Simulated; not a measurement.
bcc Li, relaxed (plane waves) with several semilocal functionals. Each gives its own volume and its own bulk modulus:

```
level   V0 (Å³/atom)  bulk modulus (GPa)   ln V0   ln B0
------  ------------  ------------------  ------  ------
LDA           19.012               15.06  2.9451  2.7120
PBE           20.258               13.91  3.0085  2.6326
r²SCAN        21.015               13.06  3.0452  2.5696
```

Q: Fit a straight line to ln B0 against ln V0. What does it predict for PBEsol, whose volume is 20.242 Å³/atom?

A: With x = ln V0 and y = ln B0: means 2.99960 and 2.63807; Σ(Δx Δy) = -0.007200, Σ(Δx²) = 0.005129, so the slope is -1.40. At x = 3.0078 the line gives y = 2.63807 + (-1.40) × (3.0078 − 2.99960) = 2.6266, or 13.83 GPa. The run with PBEsol gives 13.70 GPa, -0.9 % from the line. The rows used scatter about it by up to 0.7 %, while the largest value lies 15 % above the smallest. For comparison, PBE's own equation of state has B′ = 3.3, the slope −d ln B/d ln V at a fixed functional; the two needn't agree, since functionals also differ at one volume.

Measured: 13.8 GPa (measured, corrected for temperature and zero-point phonon effects, our sources range from 13.1 to 13.9; as tabulated in Levämäki et al. (2014), arXiv:1402.3671).

The program's density-functional and Hartree–Fock values are scalar-relativistic unless marked +SOC, with PAW data made under PBE.

The program is a quantum-chemistry and plane-wave code.
